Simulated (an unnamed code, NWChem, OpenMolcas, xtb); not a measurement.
# Loss of CH4: C3H6O → C2H2O + CH4

Species: C3H6O (oxetane) `C1COC1`, singlet; C2H2O (ethenone) `C=C=O`, singlet; CH4 (methane) `C`, singlet. 

Shapes, held fixed at every level: PBE0-D4/def2-TZVP. Programs: NWChem 7.3.0, OpenMolcas 26.06, xtb 6.7.1. A level may come from different programs for different species; with the same settings they agree closely. The zero-point and thermal change to 298 K, harmonic and unscaled (PBE0-D4/def2-TZVP), is -20.0 kJ/mol.

**What was measured.** Tabulated heats of formation (Active Thermochemical Tables, CRC Handbook of Chemistry and Physics): C3H6O -80.5 (CRC); C2H2O -48.6 (ATcT); CH4 -74.5 (ATcT) kJ/mol, which give ΔH(298 K) = -42.6 kJ/mol.

```json
{"level": "GFN0-xTB", "kind": "semi-empirical", "ΔH (kJ/mol)": "-107.1", "computed − measured": "-64.5"}
{"level": "HF/STO-3G", "kind": "Hartree–Fock", "ΔH (kJ/mol)": "+192.6", "computed − measured": "+235.2"}
{"level": "HF/3-21G", "kind": "Hartree–Fock", "ΔH (kJ/mol)": "-67.1", "computed − measured": "-24.5"}
{"level": "HF/def2-SVP", "kind": "Hartree–Fock", "ΔH (kJ/mol)": "-54.7", "computed − measured": "-12.1"}
{"level": "B3LYP/6-31G* (Cartesian functions)", "kind": "global hybrid", "ΔH (kJ/mol)": "-50.4", "computed − measured": "-7.8"}
{"level": "PBE0/def2-SVP", "kind": "global hybrid", "ΔH (kJ/mol)": "-22.9", "computed − measured": "+19.7"}
```

Nearest: B3LYP/6-31G* (Cartesian functions) (-7.8); farthest: HF/STO-3G (+235.2). 1 of 6 levels lie within 10 kJ/mol. The wrong sign comes from HF/STO-3G.

Run times: 60 timed runs behind this, on 1 to 2 threads of various AMD EPYC, Arm Neoverse and Intel Xeon processors (where recorded). Among them: NWChem (4 runs, 5 to 10 atoms), 2.9 to 52 s each on one thread. The times give a sense of scale. Some hosts were shared, so the times are rough. One program was a development build of the unnamed code.
